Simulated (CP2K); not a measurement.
**C4H6 (cyclobutene): BLYP-D3(BJ)/DZVP-MOLOPT-SR-GTH (core potential)**

What is the vertical ionisation energy of C4H6 (cyclobutene) at BLYP-D3(BJ)/DZVP-MOLOPT-SR-GTH (core potential)? 

Program for the calculation: CP2K 2026.2.

2 further runs of the same task are left out: 2 set aside as unsound or not needed.

**What was measured.**

NIST CCCBDB quotes, for the gas: dipole moment 0.13 D.

The results are compared with them further down.

### 1 The system as given

The species is C4H6 (10 atoms), meant as a singlet with charge 0. As SMILES, `C1=CCC1`. The coordinates come from a PBE0-D4/def2-TZVP relaxation.

Bond lengths: C1–C2 1.334 Å, C2–C3 1.508 Å, C1–C4 1.508 Å, C3–C4 1.558 Å, C1–H5 1.084 Å, C2–H6 1.084 Å, C3–H7 1.093 Å, C3–H8 1.094 Å, C4–H9 1.093 Å, C4–H10 1.094 Å. Some angles: C1–C2–C3 94.3°, C2–C1–C4 94.3°, C2–C3–C4 85.7°, C1–C4–C3 85.7°, C1–C2–H6 133.5°, C3–C2–H6 132.2°, C2–C1–H5 133.5°, C4–C1–H5 132.2°, C2–C3–H7 115.8°, C2–C3–H8 115.8°.

### 2 The energy at BLYP-D3(BJ)/DZVP-MOLOPT-SR-GTH (core potential)

calc.inp

```
&FORCE_EVAL
    METHOD Quickstep
    &DFT
        BASIS_SET_FILE_NAME BASIS_MOLOPT
        POTENTIAL_FILE_NAME GTH_POTENTIALS
        &QS
            METHOD GPW
            EPS_DEFAULT 1.0E-10
        &END QS
        &MGRID
            CUTOFF 400
            REL_CUTOFF 50
            NGRIDS 4
        &END MGRID
        &POISSON
            PERIODIC NONE
            POISSON_SOLVER MULTIPOLE
        &END POISSON
        &SCF
            SCF_GUESS ATOMIC
            EPS_SCF 1.0E-06
            MAX_SCF 150
            ADDED_MOS 3
            &DIAGONALIZATION
                ALGORITHM STANDARD
            &END DIAGONALIZATION
            &MIXING
                METHOD BROYDEN_MIXING
                ALPHA 0.2
                NBUFFER 8
            &END MIXING
        &END SCF
        &XC
            &XC_FUNCTIONAL BLYP
            &END XC_FUNCTIONAL
            &VDW_POTENTIAL
                POTENTIAL_TYPE PAIR_POTENTIAL
                &PAIR_POTENTIAL
                    TYPE DFTD3(BJ)
                    PARAMETER_FILE_NAME dftd3.dat
                    REFERENCE_FUNCTIONAL BLYP
                    R_CUTOFF 15
                &END PAIR_POTENTIAL
            &END VDW_POTENTIAL
        &END XC
        &PRINT
            &MOMENTS
                PERIODIC F
                REFERENCE COM
                MAX_MOMENT 1
            &END MOMENTS
            &MO ON
                ENERGIES T
                OCCUPATION_NUMBERS T
                NDIGITS 6
                &EACH
                    QS_SCF 0
                &END EACH
                ADD_LAST NUMERIC
            &END MO
            &HIRSHFELD OFF
            &END HIRSHFELD
        &END PRINT
    &END DFT
    &SUBSYS
        &CELL
            ABC 10.9 10.8 9.7
            PERIODIC NONE
        &END CELL
        &COORD
            C      5.320100     6.329800     4.386950
            C      4.555100     5.441100     5.022950
            C      5.665800     4.435100     5.188450
            C      6.559400     5.473300     4.445450
            H      5.133700     7.314100     3.972450
            H      3.512600     5.430800     5.320350
            H      5.531300     3.485900     4.662650
            H      5.967600     4.223400     6.217950
            H      7.387400     5.872900     5.037350
            H      6.951100     5.135300     3.482050
        &END COORD
        &KIND C
            BASIS_SET DZVP-MOLOPT-SR-GTH-q4
            POTENTIAL GTH-BLYP-q4
        &END KIND
        &KIND H
            BASIS_SET DZVP-MOLOPT-SR-GTH-q1
            POTENTIAL GTH-BLYP-q1
        &END KIND
    &END SUBSYS
&END FORCE_EVAL

&GLOBAL
    PROJECT_NAME calc
    RUN_TYPE ENERGY
    PRINT_LEVEL MEDIUM
&END GLOBAL
```

Started as:

```bash
OMP_NUM_THREADS=1 cp2k.psmp -i calc.inp > calc.out 2>&1
```

What it wrote:

```text
CP2K| version string:                                       CP2K version 2026.2
[...]
 GLOBAL| Method name                                                        CP2K
[...]
 GLOBAL| Run type                                                         ENERGY
[...]
 DFT| Spin restricted Kohn-Sham (RKS) calculation                            RKS
 DFT| Multiplicity                                                             1
[...]
 DFT| Charge                                                                   0
[...]
 FUNCTIONAL| BECKE88:
 FUNCTIONAL| LYP:
[...]
 QS| Method:                                                                 GPW
[...]
 QS| Density cutoff [a.u.]:                                                200.0
[...]
 QS| Relative density cutoff [a.u.]:                                        25.0
[...]
                             - Atoms:                                         10
[...]
                             - Spherical basis functions:                     82
[...]
 Number of electrons:                                                         22
[...]
     1 NoMix/Diag. 0.20E+00    1.3     0.88595747       -25.1781915930 -2.52E+01
[...]
    20 Broy./Diag. 0.20E+00    1.6     0.00000036       -26.1665484176 -1.17E-05
  *** SCF run converged in    20 steps ***
[...]
  Overlap energy of the core charge distribution:               0.00000271188587
  Self energy of the core charge distribution:                -61.86679998416575
  Core Hamiltonian energy:                                     19.91217311456335
  Hartree energy:                                              24.83682060026181
  Exchange-correlation energy:                                 -9.03517525611628
  Dispersion energy:                                           -0.01356960402428
  Total energy:                                               -26.16654841759527
[...]
                     Mulliken Population Analysis
 #  Atom  Element  Kind  Atomic population                           Net charge
       1     C        1          4.006380                             -0.006380
       2     C        1          4.006286                             -0.006286
       3     C        1          4.152794                             -0.152794
       4     C        1          4.152879                             -0.152879
       5     H        2          0.970405                              0.029595
       6     H        2          0.970437                              0.029563
       7     H        2          0.935258                              0.064742
       8     H        2          0.935154                              0.064846
       9     H        2          0.935233                              0.064767
      10     H        2          0.935174                              0.064826
 # Total charge                             22.000000                 -0.000000
[...]
  Dipole moment [Debye]
    X=  0.8152484E-01 Y= -0.6483880E-01 Z=  0.8455317E-02  Total=      0.1045077
 ENERGY| Total FORCE_EVAL ( QS ) energy [hartree]            -26.166548417595266
[...]
```

Run time: 34 s. Hardware: 1 thread of Arm Neoverse V1, shared host; peak memory 1.6 GiB.

### 3 The doublet cation, same level

job.inp

```
&GLOBAL
 PROJECT job
 RUN_TYPE ENERGY
 PRINT_LEVEL MEDIUM
&END GLOBAL

&FORCE_EVAL
 METHOD QUICKSTEP
 &DFT
  BASIS_SET_FILE_NAME BASIS_MOLOPT
  POTENTIAL_FILE_NAME GTH_POTENTIALS
  CHARGE 1
  MULTIPLICITY 2
  SPIN_POLARIZED T
  &QS
   METHOD GPW
   EPS_DEFAULT 1.0E-10
  &END QS
  &MGRID
   CUTOFF 400
   REL_CUTOFF 50
   NGRIDS 4
  &END MGRID
  &POISSON
   PERIODIC NONE
   POISSON_SOLVER MULTIPOLE
  &END POISSON
  &SCF
   SCF_GUESS ATOMIC
   EPS_SCF 1.0E-06
   MAX_SCF 50
   &OT
    MINIMIZER DIIS
    PRECONDITIONER FULL_ALL
   &END OT
   &OUTER_SCF
    EPS_SCF 1.0E-06
    MAX_SCF 10
   &END OUTER_SCF
  &END SCF
  # functional
  &XC
   &XC_FUNCTIONAL BLYP
   &END XC_FUNCTIONAL
   &VDW_POTENTIAL
    POTENTIAL_TYPE PAIR_POTENTIAL
    &PAIR_POTENTIAL
     TYPE DFTD3(BJ)
     PARAMETER_FILE_NAME dftd3.dat
     REFERENCE_FUNCTIONAL BLYP
     R_CUTOFF 15
    &END PAIR_POTENTIAL
   &END VDW_POTENTIAL
  &END XC
  # extra output
  &PRINT
   &MOMENTS
    PERIODIC F
    REFERENCE COM
    MAX_MOMENT 1
   &END MOMENTS
   &MO_CUBES
    NLUMO 5
    NHOMO -1
    WRITE_CUBE F
   &END MO_CUBES
   &HIRSHFELD OFF
   &END HIRSHFELD
  &END PRINT
 &END DFT
 &SUBSYS
  # box in angstrom
  &CELL
   ABC 10.9 10.8 9.7
   PERIODIC NONE
  &END CELL
  &COORD
   C      5.320100     6.329800     4.386950
   C      4.555100     5.441100     5.022950
   C      5.665800     4.435100     5.188450
   C      6.559400     5.473300     4.445450
   H      5.133700     7.314100     3.972450
   H      3.512600     5.430800     5.320350
   H      5.531300     3.485900     4.662650
   H      5.967600     4.223400     6.217950
   H      7.387400     5.872900     5.037350
   H      6.951100     5.135300     3.482050
  &END COORD
  &KIND C
   BASIS_SET DZVP-MOLOPT-SR-GTH-q4
   POTENTIAL GTH-BLYP-q4
  &END KIND
  &KIND H
   BASIS_SET DZVP-MOLOPT-SR-GTH-q1
   POTENTIAL GTH-BLYP-q1
  &END KIND
 &END SUBSYS
&END FORCE_EVAL
```

Started as:

```bash
OMP_NUM_THREADS=1 cp2k.psmp job.inp > job.out
```

What it wrote (excerpt; [...] marks lines left out):

```text
CP2K| version string:                                       CP2K version 2026.2
[...]
 GLOBAL| Method name                                                        CP2K
[...]
 GLOBAL| Run type                                                         ENERGY
[...]
 DFT| Spin unrestricted (spin-polarized) Kohn-Sham calculation               UKS
 DFT| Multiplicity                                                             2
[...]
 DFT| Charge                                                                   1
[...]
 FUNCTIONAL| BECKE88:
 FUNCTIONAL| LYP:
[...]
 QS| Method:                                                                 GPW
[...]
 QS| Density cutoff [a.u.]:                                                200.0
[...]
 QS| Relative density cutoff [a.u.]:                                        25.0
[...]
                             - Atoms:                                         10
[...]
                             - Spherical basis functions:                     82
[...]
 Number of electrons:                                                         11
[...]
     1 OT DIIS     0.15E+00    2.7     0.12431589       -23.2050006266 -2.32E+01
[...]
     7 OT DIIS     0.15E+00    2.7     0.00000082       -25.8313937046 -9.71E-10
  *** SCF run converged in     7 steps ***
[...]
  Overlap energy of the core charge distribution:               0.00000271188587
  Self energy of the core charge distribution:                -61.86679998416575
  Core Hamiltonian energy:                                     19.58958205215689
  Hartree energy:                                              25.18016079365552
  Exchange-correlation energy:                                 -8.72076967406745
  Dispersion energy:                                           -0.01356960402428
  Total energy:                                               -25.83139370455920
[...]
                     Mulliken Population Analysis
 #  Atom  Element  Kind  Atomic population (alpha,beta) Net charge  Spin moment
       1     C        1         2.106966     1.664767     0.228267     0.442200
       2     C        1         2.106591     1.664956     0.228453     0.441635
       3     C        1         2.019641     2.011964    -0.031605     0.007677
[...]
  Dipole moment [Debye]
    X= -0.6630516E+00 Y=  0.5252776E+00 Z= -0.6215293E-01  Total=      0.8481845
[...]
 HOMO - LUMO gap [eV] :    1.808080
 ENERGY| Total FORCE_EVAL ( QS ) energy [hartree]            -25.831393704559204
[...]
```

Run time: 2.6 min. Hardware: 1 thread of Arm Neoverse V1, shared host; peak memory 1.2 GiB.

### 4 Summary of results

Level: BLYP-D3(BJ)/DZVP-MOLOPT-SR-GTH (core potential).

```
                                          quantity          value
                        singlet C4H6: total energy   -26.16655 Eh
                       singlet C4H6: dipole moment         0.10 D
                         singlet C4H6: HOMO energy       -5.67 eV
                         singlet C4H6: LUMO energy       -0.09 eV
                       singlet C4H6: HOMO–LUMO gap        5.58 eV
                   singlet C4H6: dispersion energy  -35.63 kJ/mol
                      doublet cation: total energy   -25.83139 Eh
doublet cation: HOMO energy (highest over α and β)      -13.92 eV
 doublet cation: LUMO energy (lowest over α and β)      -12.54 eV
                 doublet cation: dispersion energy  -35.63 kJ/mol
                              doublet cation: ⟨S²⟩          0.753
vertical ionisation energy (to the doublet cation)       9.120 eV
```

The vertical ionisation energy comes to 9.12 eV (210 kcal/mol). −ε(HOMO) before ionisation, 5.67 eV, is 3.45 eV below this ionisation energy. At BLYP-D3(BJ)/DZVP-MOLOPT-SR-GTH: Experiment gives 0.13 D for the dipole moment (NIST CCCBDB), so the computed value is 0.03 D (20 %) too low.
